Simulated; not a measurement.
According to DFT-PBE with PAW potentials, BAs in the zinc blende structure (F-43m) relaxes to a = 4.809 Å. B has 4 nearest neighbours from 2.08 Å (tetrahedral); As has 4 nearest neighbours from 2.08 Å (tetrahedral). Against the elements it lies at -0.026 eV/atom, with no fitted shifts.

It is gapped at this level: 1.20 eV (indirect). The valence maximum lies at Γ and the conduction minimum on the Γ–X line, 80 % of the way from Γ (6 equivalent valleys). Gap from PBE with spin–orbit coupling: 1.14 eV. The electron mass is 0.22, 0.22, 1.1 mₑ (principal values).

The bulk modulus is 131 GPa.

Measured, for comparison: gap (eV) 1.82 [indirect, absorption edge; room temperature; sources disagree; as given in Joon Sang Kang, Man Li, Huan Wu et al., Applied Physics Letters (2019), arXiv:1911.11281] against 1.20 (1.14 with spin–orbit coupling); a (Å) 4.777 [room temperature; as given in M J Lucero, T M Henderson, G E Scuseria, Journal of Physics Condensed Matter (2012), arXiv:1111.4515] against 4.809; B₀ (GPa) 142 [temperature not stated; as given in PMC11618452 (zinc blende boron arsenide), quoting Tian et al.] against 131. The calculation is for a static lattice.

The cell was relaxed with PBE under the symmetry of its start. The references are the lowest solids computed at this level, not always the standard phases. Scalar-relativistic: spin–orbit coupling is off unless named, which matters more the heavier the elements.

Potentials: the earlier of the program's two PAW sets.
